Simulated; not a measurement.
## Chalcopyrite AgInSe2

These are r²SCAN (PAW) values and carry that method's errors.

Numerical settings: plane-wave cutoff 560 eV, 8×8×8 k mesh, Fermi–Dirac smearing 0.01 eV, no spin polarisation, scalar-relativistic PAW data made under PBE.

Cell: relaxed at this level.

For chalcopyrite AgInSe2, the band gap is 0.39 eV, the lattice parameter a is 6.148 Å and the lattice parameter c is 11.884 Å.

Measured, for comparison: band gap 1.24 eV (temperature not stated, no zero-point or thermal correction, direct or pseudo-direct at Γ; as tabulated in Ghosh et al. (2024), arXiv:2401.16805).

Spin–orbit coupling is not included.
